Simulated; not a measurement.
We consider chalcopyrite AgGaSe2, described by Hartree–Fock (plane waves, PAW).

Run with plane-wave cutoff 460 eV, 6×6×6 k mesh, Fermi–Dirac smearing 0.01 eV, no spin polarisation, scalar-relativistic PAW data made under PBE.

Cell (measured lattice):

```xyz
8
Lattice="2.9960 -2.9960 5.4415 -2.9960 2.9960 5.4415 -2.9960 -2.9960 -5.4415" Properties=species:S:1:pos:R:3 pbc="T T T"
Ga     0.0000     0.0000     5.4415
Ga    -2.9960     0.0000     2.7207
Ag     0.0000     0.0000     0.0000
Ag     0.0000    -2.9960     2.7208
Se    -1.2685    -1.4980     6.8019
Se    -1.4980     1.2685     4.0811
Se    -1.7275    -1.4980     1.3604
Se    -1.4980    -4.2646    -1.3604
```

Predict the band gap.


- band gap: 8.05 eV (on the SCF k mesh)

Measured, for comparison: band gap 1.83 eV (temperature not stated, no zero-point or thermal correction, direct or pseudo-direct at Γ; as tabulated in Ghosh et al. (2024), arXiv:2401.16805).

Note: cell and atoms aren't relaxed at this level (largest force component 0.33 eV/Å, pressure 7.3 GPa).

Spin–orbit coupling is not included.

Static lattice: no zero-point or thermal effects.

The program is a first-principles code.
